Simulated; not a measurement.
**BH₂− (triplet): one geometry, many settings at distance B1–H2 = 1.497 Å**

What do other methods and options give for BH₂− (triplet) at this geometry, and how long do they take?

Computed with an electronic-structure code, Gaussian basis. Level: the settings change from run to run.

16 further runs of the same task are left out: 3 for a known fault of the program, 13 that didn't finish.

## 1. What is computed

The geometry derives from a PBE0/def2-TZVPD stationary point (not a proven minimum). One bond is set to the value named and the two fragments are kept rigid.

3 atoms, charge -1, spin multiplicity 3.

Atoms are counted from 1 here; the program's logs count them from 0.

Bond lengths: B1–H3 1.209 Å.

Geometry (Å):

```xyz
3
charge -1, multiplicity 3
B     0.00000   -0.09164    0.02041
H     0.00000    0.55351   -1.33044
H     0.00000    0.42944    1.11149
```

## 2. MRCISD+Q(relaxed)(2,6)/def2-SVP

The input, in.yaml:

```yaml
crystal:
  periodic: [false, false, false]
  atoms:
    - {symbol: B, position_ang: [0.000000, -0.091643, 0.020413]}
    - {symbol: H, position_ang: [0.000000, 0.553507, -1.330435]}
    - {symbol: H, position_ang: [0.000000, 0.429441, 1.111486]}
basis:
  gaussian: {orbitals: def2-SVP}
total_charge: -1
magnetization: {spin_polarized: false, initial_magnetization: 2}
correlation: {method: fic_mrcisd_q_relaxed, electrons: outside_noble_gas, active_space: {window: {electrons: 2, orbitals: 6}}}
```

Run with:

```console
dft run in.yaml --threads 1 --pin off --events-out ev --progress --plain --max-ram 2393MiB
```

Log:

```text
Functional definition: HF
  name "HF"
  cite "Fock, Z. Phys. 61, 126 (1930) doi:10.1007/BF01340294"
  parent pbe
  exchange = exact_x
  correlation = 0
250 factors; integrals over basis functions are off by at most 1.1e-3 eV
mean field evaluation 1: about -697.5006 eV, gradient 1.1e1 eV
mean field evaluation 2: about -697.5022 eV, gradient 1.1e1 eV
mean field evaluation 4: about -698.8375 eV, gradient 1.1e0 eV
mean field evaluation 8: about -698.8541 eV, gradient 1.2e-3 eV
mean field -698.85405953 eV, -25.6824129873 hartree, gradient 4.4e-6 eV, S^2 2.000000; 0 other end points of the search recorded, 0 dependent functions left out
reference -698.85405953 eV, -25.6824129873 hartree; 5, 3 occupied and 19, 21 virtual orbitals, 250 factors
state -698.98574470 eV, -25.6872523281 hartree
contracted CI cycle   1: correlation 0.00000000 eV, 0.0000000000 hartree, residual 1.21e1 eV
contracted CI cycle   2: correlation -2.43297302 eV, -0.0894101093 hartree, residual 2.23e0 eV
contracted CI cycle   3: correlation -2.54066092 eV, -0.0933675666 hartree, residual 7.72e-1 eV
contracted CI cycle   4: correlation -2.55374675 eV, -0.0938484621 hartree, residual 2.70e-1 eV
contracted CI cycle   5: correlation -2.55553290 eV, -0.0939141017 hartree, residual 9.68e-2 eV
contracted CI cycle   6: correlation -2.55580911 eV, -0.0939242523 hartree, residual 4.48e-2 eV
contracted CI cycle   7: correlation -2.55586891 eV, -0.0939264501 hartree, residual 1.93e-2 eV
contracted CI cycle   8: correlation -2.55587791 eV, -0.0939267808 hartree, residual 7.13e-3 eV
contracted CI cycle   9: correlation -2.55587904 eV, -0.0939268224 hartree, residual 2.45e-3 eV
contracted CI cycle  10: correlation -2.55587918 eV, -0.0939268276 hartree, residual 8.42e-4 eV
state -698.98574470 eV, -25.6872523281 hartree; corrected -701.69098330 eV, -25.7866680131 hartree
Total energy: -701.69098330 eV, -25.7866680131 hartree
```

It took 0.84 s on 1 thread of Arm Neoverse V2, shared host.

From the report: 18 determinants; active occupations 1.00, 1.00, 0.00, 0.00, 0.00, 0.00.

## 3. CCSDT on ROHF/6-31++G**

The input, in.yaml:

```yaml
crystal:
  periodic: [false, false, false]
  atoms:
    - {symbol: B, position_ang: [0.000000, -0.091643, 0.020413]}
    - {symbol: H, position_ang: [0.000000, 0.553507, -1.330435]}
    - {symbol: H, position_ang: [0.000000, 0.429441, 1.111486]}
basis:
  gaussian: {orbitals: "6-31++G**"}
total_charge: -1
magnetization: {spin_polarized: false, initial_magnetization: 2}
correlation: {method: ccsdt, electrons: outside_noble_gas}
scf: {omitted_lower_state_checks: [cluster_reference]}
```

The command is unchanged.

Log, cut to the lines that bear on the results:

```text
Functional definition: HF
  name "HF"
  cite "Fock, Z. Phys. 61, 126 (1930) doi:10.1007/BF01340294"
  parent pbe
[...]
495 factors; integrals over basis functions are off by at most 2.0e-7 eV
[...]
mean field -699.68032052 eV, -25.7127775189 hartree, gradient 1.1e-6 eV, S^2 2.000000; 0 other end points of the search recorded, 0 dependent functions left out
1 core orbitals not correlated: weight in the atoms' cores, before any rotation towards them, 1.000 or more for the frozen orbitals, at most 0.000 for the correlated occupied ones
reference -699.68032052 eV, -25.7127775189 hartree; 4, 2 occupied and 26, 28 virtual orbitals, 495 factors
second order -2.20327936 eV of doubles, -0.03295542 eV of singles
cycle   1  -2.58915453 eV  change   -3.5e-1 eV  update   5.7e-2
[...]
cycle  16  -2.84429893 eV  change    1.8e-8 eV  update   3.4e-7
Total energy: -702.52461945 eV, -25.8173035766 hartree
Checks for a lower state left out: cluster_reference
```

It took 1.5 s on 1 thread of Arm Neoverse V2, shared host.

From the report: correlation -2.8443 eV; T1 0.025; largest double amplitude 0.06.

## 4. HF/STO-3G

The input, in.yaml:

```yaml
crystal:
  periodic: [false, false, false]
  atoms:
    - {symbol: B, position_ang: [0.000000, -0.091643, 0.020413]}
    - {symbol: H, position_ang: [0.000000, 0.553507, -1.330435]}
    - {symbol: H, position_ang: [0.000000, 0.429441, 1.111486]}
basis:
  gaussian: {orbitals: STO-3G}
total_charge: -1
magnetization: {spin_polarized: false, initial_magnetization: 2}
hamiltonian: {xc: hf, pseudopotentials: {relativity: none}}
output: {orbitals: {seedname: orbitals}}
```

Launched as before.

Log:

```text
Functional definition: HF
  name "HF"
  cite "Fock, Z. Phys. 61, 126 (1930) doi:10.1007/BF01340294"
  parent pbe
  exchange = exact_x
  correlation = 0
85 factors; integrals over basis functions are off by at most 1.3e-5 eV
mean field evaluation 1: about -683.1018 eV, gradient 9.4e0 eV
mean field evaluation 2: about -683.1219 eV, gradient 9.3e0 eV
mean field evaluation 4: about -684.5078 eV, gradient 4.1e-1 eV
mean field evaluation 8: about -684.5090 eV, gradient 5.8e-5 eV
mean field -684.50896175 eV, -25.1552403674 hartree, gradient 5.8e-5 eV, S^2 2.000000; 0 other end points of the search recorded, 0 dependent functions left out
reference -684.50896175 eV, -25.1552403674 hartree; 5, 3 occupied and 2, 4 virtual orbitals, 85 factors
Total energy: -684.50896175 eV, -25.1552403674 hartree
```

It took 0.03 s on 1 thread of Arm Neoverse V2, shared host.

## 5. CCSDT(Q) on ROHF/STO-3G

Changes to in.yaml since step 4:

```diff
@@ -10,3 +10,3 @@
 magnetization: {spin_polarized: false, initial_magnetization: 2}
-hamiltonian: {xc: hf, pseudopotentials: {relativity: none}}
-output: {orbitals: {seedname: orbitals}}
+correlation: {method: ccsdt_q, electrons: all}
+output: {forces: true}
```

Same command.

Log, cut to the lines that bear on the results:

```text
Functional definition: HF
  name "HF"
  cite "Fock, Z. Phys. 61, 126 (1930) doi:10.1007/BF01340294"
  parent pbe
[...]
92 factors; integrals over basis functions are off by at most 1.8e-8 eV
[...]
mean field -684.50897775 eV, -25.1552409553 hartree, gradient 4.4e-7 eV, S^2 2.000000; 0 other end points of the search recorded, 0 dependent functions left out
reference -684.50897775 eV, -25.1552409553 hartree; 5, 3 occupied and 2, 4 virtual orbitals, 92 factors
second order -0.70129395 eV of doubles, -0.02631614 eV of singles
cycle   1  -0.99448892 eV  change   -2.7e-1 eV  update   4.8e-2
[...]
cycle  11  -1.20542977 eV  change    3.7e-7 eV  update   7.8e-7
perturbative correction 0.00022720 eV, 0.0000083494 hartree
[...]
Total energy: -685.71418032 eV, -25.1995313328 hartree
Atom 0 at     0.000000    -0.091643     0.020413 Å, force     0.000000     0.565818    -3.177869 eV/Å
Atom 1 at     0.000000     0.553507    -1.330435 Å, force    -0.000000    -1.128727     3.892895 eV/Å
Atom 2 at     0.000000     0.429441     1.111486 Å, force    -0.000000     0.562909    -0.715026 eV/Å
Dipole moment:    -0.000000    -0.039114     0.093704 e Å
```

Wall time 2.3 s (1 thread of Arm Neoverse V2, shared host).

From the report: correlation -1.2052 eV; T1 0.019; largest double amplitude 0.08.

## 6. BCCD(T) on UHF/6-31G

The input, in.yaml:

```yaml
crystal:
  periodic: [false, false, false]
  atoms:
    - {symbol: B, position_ang: [0.000000, -0.091643, 0.020413]}
    - {symbol: H, position_ang: [0.000000, 0.553507, -1.330435]}
    - {symbol: H, position_ang: [0.000000, 0.429441, 1.111486]}
basis:
  gaussian: {orbitals: 6-31G, point_charges: [{charge: 0.50, position_ang: [2.945, -0.955, 0.952]}]}
total_charge: -1
magnetization: {spin_polarized: true, initial_magnetization: 2}
correlation: {method: bccd_t, electrons: all}
scf: {lower_state_search: off}
```

The command is unchanged.

Log, cut to the lines that bear on the results:

```text
Functional definition: HF
  name "HF"
  cite "Fock, Z. Phys. 61, 126 (1930) doi:10.1007/BF01340294"
  parent pbe
[...]
190 factors; integrals over basis functions are off by at most 3.1e-4 eV
[...]
mean field -700.89887172 eV, -25.7575584495 hartree, gradient 4.0e-6 eV, S^2 2.023932; 0 other end points of the search recorded, 0 dependent functions left out
reference -700.89887172 eV, -25.7575584495 hartree; 5, 3 occupied and 8, 10 virtual orbitals, 190 factors
second order -1.23159176 eV of doubles, -0.00000000 eV of singles
cycle   1  -1.52262512 eV  change   -2.9e-1 eV  update   4.6e-2
[...]
cycle  10  -1.68142592 eV  change   -6.8e-6 eV  update   7.7e-6
perturbative correction -0.02745944 eV, -0.0010091158 hartree
Total energy: -702.60775708 eV, -25.8203588282 hartree
Checks for a lower state left out: stability, starts, cluster_reference, orbital_swaps, neighbouring_geometries, increment
```

It took 0.12 s on 1 thread of Arm Neoverse V2, shared host.

From the report: ⟨S²⟩ of the determinant 2.024 (pure triplet: 2.00); correlation -1.7089 eV; largest double amplitude 0.06.

## 7. MRCISD+Q(relaxed)(2,3)/6-31++G**

The input, in.yaml:

```yaml
crystal:
  periodic: [false, false, false]
  atoms:
    - {symbol: B, position_ang: [0.000000, -0.091643, 0.020413]}
    - {symbol: H, position_ang: [0.000000, 0.553507, -1.330435]}
    - {symbol: H, position_ang: [0.000000, 0.429441, 1.111486]}
basis:
  gaussian: {orbitals: "6-31++G**"}
total_charge: -1
magnetization: {spin_polarized: false, initial_magnetization: 2}
correlation: {method: fic_mrcisd_q_relaxed, electrons: outside_noble_gas, active_space: {window: {electrons: 2, orbitals: 3}}}
```

Launched as before.

Log, cut to the lines that bear on the results:

```text
Functional definition: HF
  name "HF"
  cite "Fock, Z. Phys. 61, 126 (1930) doi:10.1007/BF01340294"
  parent pbe
[...]
281 factors; integrals over basis functions are off by at most 1.2e-3 eV
[...]
mean field -699.68030414 eV, -25.7127769167 hartree, gradient 1.1e-6 eV, S^2 2.000000; 0 other end points of the search recorded, 0 dependent functions left out
reference -699.68030414 eV, -25.7127769167 hartree; 5, 3 occupied and 26, 28 virtual orbitals, 281 factors
state -699.68030414 eV, -25.7127769167 hartree
contracted CI cycle   1: correlation 0.00000000 eV, 0.0000000000 hartree, residual 1.29e1 eV
contracted CI cycle   2: correlation -2.56373940 eV, -0.0942156852 hartree, residual 2.02e0 eV
contracted CI cycle   3: correlation -2.65375308 eV, -0.0975236269 hartree, residual 5.97e-1 eV
contracted CI cycle   4: correlation -2.66218051 eV, -0.0978333294 hartree, residual 1.99e-1 eV
contracted CI cycle   5: correlation -2.66318047 eV, -0.0978700773 hartree, residual 6.92e-2 eV
contracted CI cycle   6: correlation -2.66331515 eV, -0.0978750264 hartree, residual 2.48e-2 eV
contracted CI cycle   7: correlation -2.66332981 eV, -0.0978755654 hartree, residual 7.79e-3 eV
contracted CI cycle   8: correlation -2.66333161 eV, -0.0978756313 hartree, residual 2.86e-3 eV
contracted CI cycle   9: correlation -2.66333185 eV, -0.0978756401 hartree, residual 1.11e-3 eV
state -699.68030414 eV, -25.7127769167 hartree; corrected -702.51347079 eV, -25.8168938709 hartree
WARN: 1 active orbitals are nearly empty or full. The corrections depend on them more than the energy does, and are more stable in an active space without them
Total energy: -702.51347079 eV, -25.8168938709 hartree
```

Wall time 0.39 s (1 thread of Arm Neoverse V2, shared host).

From the report: 4 determinants; active occupations 1.00, 1.00, 0.00. The report marks this result as in doubt.

## 8. FCI/STO-3G

The input, in.yaml:

```yaml
crystal:
  periodic: [false, false, false]
  atoms:
    - {symbol: B, position_ang: [0.000000, -0.091643, 0.020413]}
    - {symbol: H, position_ang: [0.000000, 0.553507, -1.330435]}
    - {symbol: H, position_ang: [0.000000, 0.429441, 1.111486]}
basis:
  gaussian: {orbitals: STO-3G}
total_charge: -1
magnetization: {spin_polarized: false, initial_magnetization: 2}
correlation: {method: fci, electrons: outside_noble_gas}
output: {forces: true}
```

Same command.

Log, cut to the lines that bear on the results:

```text
Functional definition: HF
  name "HF"
  cite "Fock, Z. Phys. 61, 126 (1930) doi:10.1007/BF01340294"
  parent pbe
[...]
92 factors; integrals over basis functions are off by at most 1.8e-8 eV
[...]
mean field -684.50897775 eV, -25.1552409553 hartree, gradient 4.4e-7 eV, S^2 2.000000; 0 other end points of the search recorded, 0 dependent functions left out
[...]
1 core orbitals not correlated: weight in the atoms' cores, before any rotation towards them, 1.000 or more for the frozen orbitals, at most 0.000 for the correlated occupied ones
reference -684.50897775 eV, -25.1552409553 hartree; 4, 2 occupied and 2, 4 virtual orbitals, 92 factors
state -685.70577862 eV, -25.1992225761 hartree
[...]
Total energy: -685.70577862 eV, -25.1992225761 hartree
Atom 0 at     0.000000    -0.091643     0.020413 Å, force    -0.000000     0.562776    -3.177221 eV/Å
Atom 1 at     0.000000     0.553507    -1.330435 Å, force     0.000000    -1.127128     3.890902 eV/Å
Atom 2 at     0.000000     0.429441     1.111486 Å, force    -0.000000     0.564353    -0.713681 eV/Å
Dipole moment:     0.000000    -0.039099     0.093734 e Å
```

Wall time 0.06 s (1 thread of Arm Neoverse V2, shared host).

From the report: 200 determinants, symmetry A''.

## 9. CASSCF(2,9)/def2-mTZVP

Changes to in.yaml since step 8:

```diff
@@ -7,6 +7,5 @@
 basis:
-  gaussian: {orbitals: STO-3G}
+  gaussian: {orbitals: def2-mTZVP}
 total_charge: -1
 magnetization: {spin_polarized: false, initial_magnetization: 2}
-correlation: {method: fci, electrons: outside_noble_gas}
-output: {forces: true}
+correlation: {active_space: {window: {electrons: 2, orbitals: 9}}}
```

Same command.

Log:

```text
Functional definition: HF
  name "HF"
  cite "Fock, Z. Phys. 61, 126 (1930) doi:10.1007/BF01340294"
  parent pbe
  exchange = exact_x
  correlation = 0
247 factors; integrals over basis functions are off by at most 1.0e-3 eV
mean field evaluation 1: about -697.8028 eV, gradient 1.3e1 eV
mean field evaluation 2: about -697.8063 eV, gradient 1.3e1 eV
mean field evaluation 4: about -699.5993 eV, gradient 1.6e0 eV
mean field evaluation 8: about -699.6461 eV, gradient 7.6e-4 eV
mean field -699.64611865 eV, -25.7115206232 hartree, gradient 7.8e-6 eV, S^2 2.000000; 0 other end points of the search recorded, 0 dependent functions left out
reference -699.64611865 eV, -25.7115206232 hartree; 5, 3 occupied and 20, 22 virtual orbitals, 247 factors
state -699.79495307 eV, -25.7169901872 hartree
Total energy: -699.79495307 eV, -25.7169901872 hartree
```

Run time: 1.8 s. Hardware: 1 thread of Arm Neoverse V2, shared host.

From the report: 81 determinants; active occupations 0.99, 0.99, 0.01, 0.01, 0.00, 0.00, 0.00, 0.00, 0.00.

## 10. BCCD(T)/x2c-TZVPPall

The input, in.yaml:

```yaml
crystal:
  periodic: [false, false, false]
  atoms:
    - {symbol: B, position_ang: [0.000000, -0.091643, 0.020413]}
    - {symbol: H, position_ang: [0.000000, 0.553507, -1.330435]}
    - {symbol: H, position_ang: [0.000000, 0.429441, 1.111486]}
basis:
  gaussian: {orbitals: x2c-TZVPPall}
total_charge: -1
magnetization: {spin_polarized: true, initial_magnetization: 2}
hamiltonian: {xc: {name: PBE}, pseudopotentials: {relativity: scalar}}
correlation: {method: bccd_t, electrons: valence}
```

Same command.

Log, cut to the lines that bear on the results:

```text
Functional definition: PBE
  name "PBE"
  cite "Perdew, Burke & Ernzerhof, Phys. Rev. Lett. 77, 3865 (1996) doi:10.1103/PhysRevLett.77.3865"
  parent pbe
[...]
340 factors; integrals over basis functions are off by at most 1.1e-3 eV
[...]
mean field -704.25004636 eV, -25.8807118459 hartree, gradient 2.3e-6 eV, S^2 2.005303; 0 other end points of the search recorded, 0 dependent functions left out
1 core orbitals not correlated: weight in the atoms' cores, before any rotation towards them, 1.000 or more for the frozen orbitals, at most 0.000 for the correlated occupied ones
reference -699.80838359 eV, -25.7174837499 hartree; 4, 2 occupied and 54, 56 virtual orbitals, 340 factors
second order -2.88484918 eV of doubles, -0.13906629 eV of singles
cycle   1  -3.34421173 eV  change   -3.2e-1 eV  update   5.0e-2
[...]
cycle  10  -3.48271489 eV  change   -2.5e-6 eV  update   5.0e-6
perturbative correction -0.10761990 eV, -0.0039549585 hartree
Total energy: -703.39871838 eV, -25.8494261198 hartree
Relativity: scalar
```

Run time: 1.5 s. Hardware: 1 thread of Arm Neoverse V2, shared host.

From the report: ⟨S²⟩ of the determinant 2.005 (pure triplet: 2.00); correlation -3.5903 eV; largest double amplitude 0.04.

## 11. All runs side by side

Where basis and cores are those of an earlier FCI/6-31++G** run (-702.5266 eV), and the state is the same kind, the miss against it is given. † marks a result that the program doubts.

```tsv
level	correlated	functions	energy (eV)	from FCI (meV)	time
MRCISD+Q(relaxed)(2,6)/def2-SVP	outside noble gas	24	-701.6910		0.84 s
CCSDT on ROHF/6-31++G**	outside noble gas	31	-702.5246	2.0	1.5 s
HF/STO-3G		7	-684.5090		0.03 s
CCSDT(Q) on ROHF/STO-3G	all	7	-685.7142		2.3 s
BCCD(T) on UHF/6-31G (beside a point charge)	all	13	-702.6078		0.12 s
MRCISD+Q(relaxed)(2,3)/6-31++G** †	outside noble gas	31	-702.5135	13.1	0.39 s
FCI/STO-3G	outside noble gas	7	-685.7058		0.06 s
CASSCF(2,9)/def2-mTZVP		25	-699.7950		1.8 s
BCCD(T)/x2c-TZVPPall (on PBE orbitals, relativity set)	valence	59	-703.3987		1.5 s
```

## 12. Outcome

| quantity | value |
| --- | --- |
| runs | 9 |
| quickest | HF/STO-3G, 0.03 s |
| slowest | CCSDT(Q) on ROHF/STO-3G, 2.3 s |

In words: Total energies in different bases, with other cores or another treatment of relativity can't be set against each other. CCSDT(Q) on ROHF/STO-3G took 75 times as long as HF/STO-3G; the jobs differ in more than the method. Among the correlated runs with a miss given, it spans +2 to +13 meV.

The anion's highest level is positive in at least one run, so there the basis alone may hold the extra electron.
